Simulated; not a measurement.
# Al2H2 (triplet): B2PLYP, RPA-PBE over a scan of the distance Al1–Al2, 6-31G

Aim: run Al2H2 (triplet) with these functionals over a scan of the distance Al1–Al2, and hold them against the top wave-function level at the same points.

The runs use an electronic-structure code, Gaussian basis; 6-31G, all electrons in the functionals, frozen cores in the correlation of double hybrids and RPA.

The runs, in order: B2PLYP, RPA-PBE, at 1.876 Å; 2.019 Å; 2.300 Å; 2.509 Å; 2.758 Å; 3.145 Å; 3.701 Å; 4.258 Å; 5.089 Å; 6.355 Å; 7.972 Å.

20 further runs of the same task are left out: 16 that didn't finish, 4 set aside as unsound or not needed.

### Step 1. What is computed

The geometry derives from a PBE0/def2-TZVP stationary point (not a proven minimum). One bond is set to the value named and the two fragments are kept rigid.

4 atoms, charge 0, spin multiplicity 3.

Atoms are counted from 1 here; the program's logs count them from 0.

Bond lengths: Al1–Al2 2.300 Å, Al1–H3 1.575 Å, Al2–H4 1.575 Å. Angles: Al2–Al1–H3 180.0°, Al1–Al2–H4 180.0°.

Geometry (Å):

```tsv
atom	x (Å)	y (Å)	z (Å)
Al1	0.0000	0.0000	1.1500
Al2	0.0000	0.0000	-1.1500
H3	0.0000	0.0000	2.7245
H4	0.0000	0.0000	-2.7245
```

No dispersion term is added.

The geometry shown and the zero of energy belong to the point 2.300 Å. The yardstick, FCI, and other wave-function levels (R restricted, U unrestricted, valence and pair active spaces) come from earlier runs.

### Step 2. B2PLYP, 1.876 Å

in.yaml reads:

```yaml
crystal:
  periodic: [false, false, false]
  atoms:
    - {symbol: Al, position_ang: [0.000000, 0.000000, -0.938000]}
    - {symbol: Al, position_ang: [0.000000, 0.000000, 0.938000]}
    - {symbol: H, position_ang: [0.000000, 0.000000, -2.512543]}
    - {symbol: H, position_ang: [0.000000, 0.000000, 2.512543]}
basis:
  gaussian: {orbitals: 6-31G}
magnetization: {spin_polarized: true, initial_magnetization: 2}
hamiltonian: {xc: {name: B2PLYP}}
correlation: {electrons: outside_noble_gas}
```

Started as:

```console
dft run in.yaml --threads 1 --pin off --events-out ev --progress --plain --max-ram 2393MiB
```

The program printed:

```text
Functional definition: B2PLYP
  name "B2PLYP"
  cite "Grimme, J. Chem. Phys. 124, 034108 (2006) doi:10.1063/1.2148954"
  cite "Becke, Phys. Rev. A 38, 3098 (1988) doi:10.1103/PhysRevA.38.3098"
  cite "Lee, Yang & Parr, Phys. Rev. B 37, 785 (1988) doi:10.1103/PhysRevB.37.785"
  parameter a = 0.53
  parameter c = 0.27
  exchange = (1 - a)*b88_x + a*exact_x
  correlation = (1 - c)*lyp_c + c*(mp2_os + mp2_ss)
340 factors; integrals over basis functions are off by at most 1.1e-4 eV
mean field evaluation 1: about -13212.1206 eV, gradient 3.8e0 eV
mean field evaluation 2: about -13212.1490 eV, gradient 3.8e0 eV
mean field evaluation 4: about -13212.3435 eV, gradient 3.9e-1 eV
mean field evaluation 8: about -13212.3472 eV, gradient 5.4e-3 eV
mean field -13212.34718131 eV, -485.5448032627 hartree, gradient 8.1e-6 eV, S^2 2.007950; 0 other end points of the search recorded, 0 dependent functions left out
10 core orbitals not correlated: weight in the atoms' cores, before any rotation towards them, 1.000 or more for the frozen orbitals, at most 0.000 for the correlated occupied ones
reference -13212.34732634 eV, -485.5448085923 hartree; 5, 3 occupied and 15, 17 virtual orbitals, 340 factors
second order -1.84934824 eV of doubles, -0.00000000 eV of singles
Total energy: -13212.84665036 eV, -485.5631584117 hartree
```

It took 1.6 s on 1 thread of Arm Neoverse N1, shared host.

From the report: ⟨S²⟩ of the determinant 2.008 (pure triplet: 2.00).

### Step 3. B2PLYP, 2.019 Å

in.yaml reads:

```yaml
crystal:
  periodic: [false, false, false]
  atoms:
    - {symbol: Al, position_ang: [0.000000, 0.000000, 1.009500]}
    - {symbol: Al, position_ang: [0.000000, 0.000000, -1.009500]}
    - {symbol: H, position_ang: [0.000000, 0.000000, 2.584043]}
    - {symbol: H, position_ang: [0.000000, 0.000000, -2.584043]}
basis:
  gaussian: {orbitals: 6-31G}
magnetization: {spin_polarized: true, initial_magnetization: 2}
hamiltonian: {xc: {name: B2PLYP}}
correlation: {electrons: outside_noble_gas}
```

Same command.

The program printed (excerpt; [...] marks lines left out):

```text
Functional definition: B2PLYP
  name "B2PLYP"
  cite "Grimme, J. Chem. Phys. 124, 034108 (2006) doi:10.1063/1.2148954"
  cite "Becke, Phys. Rev. A 38, 3098 (1988) doi:10.1103/PhysRevA.38.3098"
  cite "Lee, Yang & Parr, Phys. Rev. B 37, 785 (1988) doi:10.1103/PhysRevB.37.785"
[...]
340 factors; integrals over basis functions are off by at most 1.2e-4 eV
[...]
mean field -13213.61010649 eV, -485.5912149070 hartree, gradient 8.1e-6 eV, S^2 2.008676; 0 other end points of the search recorded, 0 dependent functions left out
10 core orbitals not correlated: weight in the atoms' cores, before any rotation towards them, 1.000 or more for the frozen orbitals, at most 0.000 for the correlated occupied ones
reference -13213.61025272 eV, -485.5912202806 hartree; 5, 3 occupied and 15, 17 virtual orbitals, 340 factors
second order -1.91678362 eV of doubles, -0.00000000 eV of singles
Total energy: -13214.12778430 eV, -485.6102392154 hartree
```

Wall time 1.6 s (1 thread of Arm Neoverse N1, shared host).

From the report: ⟨S²⟩ of the determinant 2.009 (pure triplet: 2.00).

### Step 4. B2PLYP, 2.300 Å

in.yaml reads:

```yaml
crystal:
  periodic: [false, false, false]
  atoms:
    - {symbol: Al, position_ang: [0.000000, 0.000000, 1.150006]}
    - {symbol: Al, position_ang: [0.000000, 0.000000, -1.150006]}
    - {symbol: H, position_ang: [0.000000, 0.000000, 2.724549]}
    - {symbol: H, position_ang: [0.000000, 0.000000, -2.724549]}
basis:
  gaussian: {orbitals: 6-31G}
magnetization: {spin_polarized: true, initial_magnetization: 2}
hamiltonian: {xc: {name: B2PLYP}}
correlation: {electrons: outside_noble_gas}
```

Same command.

The program printed (excerpt; [...] marks lines left out):

```text
Functional definition: B2PLYP
  name "B2PLYP"
  cite "Grimme, J. Chem. Phys. 124, 034108 (2006) doi:10.1063/1.2148954"
  cite "Becke, Phys. Rev. A 38, 3098 (1988) doi:10.1103/PhysRevA.38.3098"
  cite "Lee, Yang & Parr, Phys. Rev. B 37, 785 (1988) doi:10.1103/PhysRevB.37.785"
[...]
340 factors; integrals over basis functions are off by at most 1.3e-4 eV
[...]
mean field -13214.43951112 eV, -485.6216949649 hartree, gradient 4.9e-6 eV, S^2 2.009879; 2 other end points of the search recorded, 0 dependent functions left out
10 core orbitals not correlated: weight in the atoms' cores, before any rotation towards them, 1.000 or more for the frozen orbitals, at most 0.000 for the correlated occupied ones
reference -13214.43965860 eV, -485.6217003846 hartree; 5, 3 occupied and 15, 17 virtual orbitals, 340 factors
second order -2.09107715 eV of doubles, -0.00000000 eV of singles
Total energy: -13215.00424943 eV, -485.6424487149 hartree
```

Run time: 1.9 s. Hardware: 1 thread of Arm Neoverse N1, shared host.

From the report: ⟨S²⟩ of the determinant 2.010 (pure triplet: 2.00).

### Step 5. B2PLYP, 2.509 Å

in.yaml reads:

```yaml
crystal:
  periodic: [false, false, false]
  atoms:
    - {symbol: Al, position_ang: [0.000000, 0.000000, 1.254500]}
    - {symbol: Al, position_ang: [0.000000, 0.000000, -1.254500]}
    - {symbol: H, position_ang: [0.000000, 0.000000, 2.829043]}
    - {symbol: H, position_ang: [0.000000, 0.000000, -2.829043]}
basis:
  gaussian: {orbitals: 6-31G}
magnetization: {spin_polarized: true, initial_magnetization: 2}
hamiltonian: {xc: {name: B2PLYP}}
correlation: {electrons: outside_noble_gas}
```

Same command.

The program printed (excerpt; [...] marks lines left out):

```text
Functional definition: B2PLYP
  name "B2PLYP"
  cite "Grimme, J. Chem. Phys. 124, 034108 (2006) doi:10.1063/1.2148954"
  cite "Becke, Phys. Rev. A 38, 3098 (1988) doi:10.1103/PhysRevA.38.3098"
  cite "Lee, Yang & Parr, Phys. Rev. B 37, 785 (1988) doi:10.1103/PhysRevB.37.785"
[...]
340 factors; integrals over basis functions are off by at most 1.4e-4 eV
[...]
mean field -13214.26314242 eV, -485.6152135345 hartree, gradient 5.8e-6 eV, S^2 2.010635; 4 other end points of the search recorded, 0 dependent functions left out
10 core orbitals not correlated: weight in the atoms' cores, before any rotation towards them, 1.000 or more for the frozen orbitals, at most 0.000 for the correlated occupied ones
reference -13214.26329061 eV, -485.6152189807 hartree; 5, 3 occupied and 15, 17 virtual orbitals, 340 factors
second order -2.26459582 eV of doubles, -0.00000000 eV of singles
Total energy: -13214.87473149 eV, -485.6376890183 hartree
```

Wall time 2.2 s (1 thread of Arm Neoverse N1, shared host).

From the report: ⟨S²⟩ of the determinant 2.011 (pure triplet: 2.00).

From 2.300 Å: +3.0 kcal/mol.

### Step 6. B2PLYP, 2.758 Å

in.yaml reads:

```yaml
crystal:
  periodic: [false, false, false]
  atoms:
    - {symbol: Al, position_ang: [0.000000, 0.000000, 1.379000]}
    - {symbol: Al, position_ang: [0.000000, 0.000000, -1.379000]}
    - {symbol: H, position_ang: [0.000000, 0.000000, 2.953543]}
    - {symbol: H, position_ang: [0.000000, 0.000000, -2.953543]}
basis:
  gaussian: {orbitals: 6-31G}
magnetization: {spin_polarized: true, initial_magnetization: 2}
hamiltonian: {xc: {name: B2PLYP}}
correlation: {electrons: outside_noble_gas}
```

The command is unchanged.

The program printed (excerpt; [...] marks lines left out):

```text
Functional definition: B2PLYP
  name "B2PLYP"
  cite "Grimme, J. Chem. Phys. 124, 034108 (2006) doi:10.1063/1.2148954"
  cite "Becke, Phys. Rev. A 38, 3098 (1988) doi:10.1103/PhysRevA.38.3098"
  cite "Lee, Yang & Parr, Phys. Rev. B 37, 785 (1988) doi:10.1103/PhysRevB.37.785"
[...]
340 factors; integrals over basis functions are off by at most 1.4e-4 eV
[...]
mean field -13213.65127859 eV, -485.5927279536 hartree, gradient 6.7e-7 eV, S^2 2.011467; 5 other end points of the search recorded, 0 dependent functions left out
10 core orbitals not correlated: weight in the atoms' cores, before any rotation towards them, 1.000 or more for the frozen orbitals, at most 0.000 for the correlated occupied ones
reference -13213.65142789 eV, -485.5927334405 hartree; 5, 3 occupied and 15, 17 virtual orbitals, 340 factors
second order -2.53073589 eV of doubles, -0.00000000 eV of singles
Total energy: -13214.33472658 eV, -485.6178442042 hartree
```

It took 4.4 s on 1 thread of Arm Neoverse N1, shared host.

From the report: ⟨S²⟩ of the determinant 2.011 (pure triplet: 2.00).

From 2.300 Å: +15.4 kcal/mol.

### Step 7. B2PLYP, 3.145 Å

in.yaml reads:

```yaml
crystal:
  periodic: [false, false, false]
  atoms:
    - {symbol: Al, position_ang: [0.000000, 0.000000, 1.572500]}
    - {symbol: Al, position_ang: [0.000000, 0.000000, -1.572500]}
    - {symbol: H, position_ang: [0.000000, 0.000000, 3.147043]}
    - {symbol: H, position_ang: [0.000000, 0.000000, -3.147043]}
basis:
  gaussian: {orbitals: 6-31G}
magnetization: {spin_polarized: true, initial_magnetization: 2}
hamiltonian: {xc: {name: B2PLYP}}
correlation: {electrons: outside_noble_gas}
```

Launched as before.

The program printed (excerpt; [...] marks lines left out):

```text
Functional definition: B2PLYP
  name "B2PLYP"
  cite "Grimme, J. Chem. Phys. 124, 034108 (2006) doi:10.1063/1.2148954"
  cite "Becke, Phys. Rev. A 38, 3098 (1988) doi:10.1103/PhysRevA.38.3098"
  cite "Lee, Yang & Parr, Phys. Rev. B 37, 785 (1988) doi:10.1103/PhysRevB.37.785"
[...]
340 factors; integrals over basis functions are off by at most 1.4e-4 eV
[...]
mean field -13213.21594675 eV, -485.5767298036 hartree, gradient 6.0e-7 eV, S^2 2.010673; 6 other end points of the search recorded, 0 dependent functions left out
10 core orbitals not correlated: weight in the atoms' cores, before any rotation towards them, 1.000 or more for the frozen orbitals, at most 0.000 for the correlated occupied ones
reference -13213.21609878 eV, -485.5767353904 hartree; 5, 3 occupied and 15, 17 virtual orbitals, 340 factors
second order -2.12242421 eV of doubles, -0.00000000 eV of singles
Total energy: -13213.78915331 eV, -485.5977947563 hartree
```

Run time: 3.1 s. Hardware: 1 thread of Arm Neoverse N1, shared host.

From the report: ⟨S²⟩ of the determinant 2.011 (pure triplet: 2.00).

From 2.300 Å: +28.0 kcal/mol.

### Step 8. B2PLYP, 3.701 Å

in.yaml reads:

```yaml
crystal:
  periodic: [false, false, false]
  atoms:
    - {symbol: Al, position_ang: [0.000000, 0.000000, -1.850500]}
    - {symbol: Al, position_ang: [0.000000, 0.000000, 1.850500]}
    - {symbol: H, position_ang: [0.000000, 0.000000, -3.425043]}
    - {symbol: H, position_ang: [0.000000, 0.000000, 3.425043]}
basis:
  gaussian: {orbitals: 6-31G}
magnetization: {spin_polarized: true, initial_magnetization: 2}
hamiltonian: {xc: {name: B2PLYP}}
correlation: {electrons: outside_noble_gas}
```

The command is unchanged.

The program printed (excerpt; [...] marks lines left out):

```text
Functional definition: B2PLYP
  name "B2PLYP"
  cite "Grimme, J. Chem. Phys. 124, 034108 (2006) doi:10.1063/1.2148954"
  cite "Becke, Phys. Rev. A 38, 3098 (1988) doi:10.1103/PhysRevA.38.3098"
  cite "Lee, Yang & Parr, Phys. Rev. B 37, 785 (1988) doi:10.1103/PhysRevB.37.785"
[...]
340 factors; integrals over basis functions are off by at most 1.4e-4 eV
[...]
mean field -13212.86623103 eV, -485.5638779880 hartree, gradient 1.9e-6 eV, S^2 2.007919; 8 other end points of the search recorded, 0 dependent functions left out
10 core orbitals not correlated: weight in the atoms' cores, before any rotation towards them, 1.000 or more for the frozen orbitals, at most 0.000 for the correlated occupied ones
reference -13212.86638632 eV, -485.5638836948 hartree; 5, 3 occupied and 15, 17 virtual orbitals, 340 factors
second order -1.86312189 eV of doubles, -0.00000000 eV of singles
Total energy: -13213.36942923 eV, -485.5823701808 hartree
```

It took 4.8 s on 1 thread of Arm Neoverse N1, shared host.

From the report: ⟨S²⟩ of the determinant 2.008 (pure triplet: 2.00).

From 2.300 Å: +37.7 kcal/mol.

### Step 9. B2PLYP, 4.258 Å

in.yaml reads:

```yaml
crystal:
  periodic: [false, false, false]
  atoms:
    - {symbol: Al, position_ang: [0.000000, 0.000000, 2.129000]}
    - {symbol: Al, position_ang: [0.000000, 0.000000, -2.129000]}
    - {symbol: H, position_ang: [0.000000, 0.000000, 3.703543]}
    - {symbol: H, position_ang: [0.000000, 0.000000, -3.703543]}
basis:
  gaussian: {orbitals: 6-31G}
magnetization: {spin_polarized: true, initial_magnetization: 2}
hamiltonian: {xc: {name: B2PLYP}}
correlation: {electrons: outside_noble_gas}
```

The command is unchanged.

The program printed (excerpt; [...] marks lines left out):

```text
Functional definition: B2PLYP
  name "B2PLYP"
  cite "Grimme, J. Chem. Phys. 124, 034108 (2006) doi:10.1063/1.2148954"
  cite "Becke, Phys. Rev. A 38, 3098 (1988) doi:10.1103/PhysRevA.38.3098"
  cite "Lee, Yang & Parr, Phys. Rev. B 37, 785 (1988) doi:10.1103/PhysRevB.37.785"
[...]
340 factors; integrals over basis functions are off by at most 1.5e-4 eV
[...]
mean field -13212.73575435 eV, -485.5590830586 hartree, gradient 2.6e-6 eV, S^2 2.005100; 6 other end points of the search recorded, 0 dependent functions left out
10 core orbitals not correlated: weight in the atoms' cores, before any rotation towards them, 1.000 or more for the frozen orbitals, at most 0.000 for the correlated occupied ones
reference -13212.73591168 eV, -485.5590888402 hartree; 5, 3 occupied and 15, 17 virtual orbitals, 340 factors
second order -1.74411290 eV of doubles, -0.00000000 eV of singles
Total energy: -13213.20682216 eV, -485.5763944813 hartree
```

Run time: 4.4 s. Hardware: 1 thread of Arm Neoverse N1, shared host.

From the report: ⟨S²⟩ of the determinant 2.005 (pure triplet: 2.00).

From 2.300 Å: +41.4 kcal/mol.

### Step 10. B2PLYP, 5.089 Å

in.yaml reads:

```yaml
crystal:
  periodic: [false, false, false]
  atoms:
    - {symbol: Al, position_ang: [0.000000, 0.000000, 2.544500]}
    - {symbol: Al, position_ang: [0.000000, 0.000000, -2.544500]}
    - {symbol: H, position_ang: [0.000000, 0.000000, 4.119043]}
    - {symbol: H, position_ang: [0.000000, 0.000000, -4.119043]}
basis:
  gaussian: {orbitals: 6-31G}
magnetization: {spin_polarized: true, initial_magnetization: 2}
hamiltonian: {xc: {name: B2PLYP}}
correlation: {electrons: outside_noble_gas}
```

The command is unchanged.

The program printed (excerpt; [...] marks lines left out):

```text
Functional definition: B2PLYP
  name "B2PLYP"
  cite "Grimme, J. Chem. Phys. 124, 034108 (2006) doi:10.1063/1.2148954"
  cite "Becke, Phys. Rev. A 38, 3098 (1988) doi:10.1103/PhysRevA.38.3098"
  cite "Lee, Yang & Parr, Phys. Rev. B 37, 785 (1988) doi:10.1103/PhysRevB.37.785"
[...]
340 factors; integrals over basis functions are off by at most 1.5e-4 eV
[...]
mean field -13212.67519093 eV, -485.5568573938 hartree, gradient 1.0e-6 eV, S^2 2.003894; 6 other end points of the search recorded, 0 dependent functions left out
10 core orbitals not correlated: weight in the atoms' cores, before any rotation towards them, 1.000 or more for the frozen orbitals, at most 0.000 for the correlated occupied ones
reference -13212.67535417 eV, -485.5568633927 hartree; 5, 3 occupied and 15, 17 virtual orbitals, 340 factors
second order -1.70457528 eV of doubles, -0.00000000 eV of singles
Total energy: -13213.13558949 eV, -485.5737767289 hartree
```

It took 4.3 s on 1 thread of Arm Neoverse N1, shared host.

From the report: ⟨S²⟩ of the determinant 2.004 (pure triplet: 2.00).

From 2.300 Å: +43.1 kcal/mol.

### Step 11. B2PLYP, 6.355 Å

in.yaml reads:

```yaml
crystal:
  periodic: [false, false, false]
  atoms:
    - {symbol: Al, position_ang: [0.000000, 0.000000, 3.177500]}
    - {symbol: Al, position_ang: [0.000000, 0.000000, -3.177500]}
    - {symbol: H, position_ang: [0.000000, 0.000000, 4.752043]}
    - {symbol: H, position_ang: [0.000000, 0.000000, -4.752043]}
basis:
  gaussian: {orbitals: 6-31G}
magnetization: {spin_polarized: true, initial_magnetization: 2}
hamiltonian: {xc: {name: B2PLYP}}
correlation: {electrons: outside_noble_gas}
```

Launched as before.

The program printed (excerpt; [...] marks lines left out):

```text
Functional definition: B2PLYP
  name "B2PLYP"
  cite "Grimme, J. Chem. Phys. 124, 034108 (2006) doi:10.1063/1.2148954"
  cite "Becke, Phys. Rev. A 38, 3098 (1988) doi:10.1103/PhysRevA.38.3098"
  cite "Lee, Yang & Parr, Phys. Rev. B 37, 785 (1988) doi:10.1103/PhysRevB.37.785"
[...]
340 factors; integrals over basis functions are off by at most 1.9e-4 eV
[...]
mean field -13212.65427161 eV, -485.5560886228 hartree, gradient 2.6e-6 eV, S^2 2.003660; 6 other end points of the search recorded, 0 dependent functions left out
10 core orbitals not correlated: weight in the atoms' cores, before any rotation towards them, 1.000 or more for the frozen orbitals, at most 0.000 for the correlated occupied ones
reference -13212.65444619 eV, -485.5560950388 hartree; 5, 3 occupied and 15, 17 virtual orbitals, 340 factors
second order -1.69461891 eV of doubles, -0.00000000 eV of singles
Total energy: -13213.11199330 eV, -485.5729095848 hartree
```

Run time: 4.7 s. Hardware: 1 thread of Arm Neoverse N1, shared host.

From the report: ⟨S²⟩ of the determinant 2.004 (pure triplet: 2.00).

From 2.300 Å: +43.6 kcal/mol.

### Step 12. B2PLYP, 7.972 Å

in.yaml reads:

```yaml
crystal:
  periodic: [false, false, false]
  atoms:
    - {symbol: Al, position_ang: [0.000000, 0.000000, -3.986000]}
    - {symbol: Al, position_ang: [0.000000, 0.000000, 3.986000]}
    - {symbol: H, position_ang: [0.000000, 0.000000, -5.560543]}
    - {symbol: H, position_ang: [0.000000, 0.000000, 5.560543]}
basis:
  gaussian: {orbitals: 6-31G}
magnetization: {spin_polarized: true, initial_magnetization: 2}
hamiltonian: {xc: {name: B2PLYP}}
correlation: {electrons: outside_noble_gas}
```

Launched as before.

The program printed (excerpt; [...] marks lines left out):

```text
Functional definition: B2PLYP
  name "B2PLYP"
  cite "Grimme, J. Chem. Phys. 124, 034108 (2006) doi:10.1063/1.2148954"
  cite "Becke, Phys. Rev. A 38, 3098 (1988) doi:10.1103/PhysRevA.38.3098"
  cite "Lee, Yang & Parr, Phys. Rev. B 37, 785 (1988) doi:10.1103/PhysRevB.37.785"
[...]
340 factors; integrals over basis functions are off by at most 1.5e-4 eV
[...]
mean field -13212.64946966 eV, -485.5559121547 hartree, gradient 2.2e-6 eV, S^2 2.003629; 6 other end points of the search recorded, 0 dependent functions left out
10 core orbitals not correlated: weight in the atoms' cores, before any rotation towards them, 1.000 or more for the frozen orbitals, at most 0.000 for the correlated occupied ones
reference -13212.64965930 eV, -485.5559191235 hartree; 5, 3 occupied and 15, 17 virtual orbitals, 340 factors
second order -1.69374849 eV of doubles, -0.00000000 eV of singles
Total energy: -13213.10697139 eV, -485.5727250329 hartree
```

It took 3.8 s on 1 thread of Arm Neoverse N1, shared host.

From the report: ⟨S²⟩ of the determinant 2.004 (pure triplet: 2.00).

From 2.300 Å: +43.8 kcal/mol.

### Step 13. RPA-PBE, 1.876 Å

in.yaml reads:

```yaml
crystal:
  periodic: [false, false, false]
  atoms:
    - {symbol: Al, position_ang: [0.000000, 0.000000, -0.938000]}
    - {symbol: Al, position_ang: [0.000000, 0.000000, 0.938000]}
    - {symbol: H, position_ang: [0.000000, 0.000000, -2.512543]}
    - {symbol: H, position_ang: [0.000000, 0.000000, 2.512543]}
basis:
  gaussian: {orbitals: 6-31G}
magnetization: {spin_polarized: true, initial_magnetization: 2}
hamiltonian: {xc: {name: PBE}}
correlation: {method: rpa, electrons: outside_noble_gas}
```

The command is unchanged.

The program printed (excerpt; [...] marks lines left out):

```text
Functional definition: PBE
  name "PBE"
  cite "Perdew, Burke & Ernzerhof, Phys. Rev. Lett. 77, 3865 (1996) doi:10.1103/PhysRevLett.77.3865"
  parent pbe
[...]
340 factors; integrals over basis functions are off by at most 1.1e-4 eV
[...]
mean field -13212.71200147 eV, -485.5582101560 hartree, gradient 6.4e-7 eV, S^2 2.006707; 0 other end points of the search recorded, 0 dependent functions left out
10 core orbitals not correlated: weight in the atoms' cores, before any rotation towards them, 1.000 or more for the frozen orbitals, at most 0.000 for the correlated occupied ones
reference -13191.13455815 eV, -484.7652537400 hartree; 5, 3 occupied and 15, 17 virtual orbitals, 340 factors
Total energy: -13194.76805188 eV, -484.8987821716 hartree
```

It took 1.7 s on 1 thread of Arm Neoverse N1, shared host.

From the report: ⟨S²⟩ of the determinant 2.007 (pure triplet: 2.00).

(Part 1 of 2 ends here.)
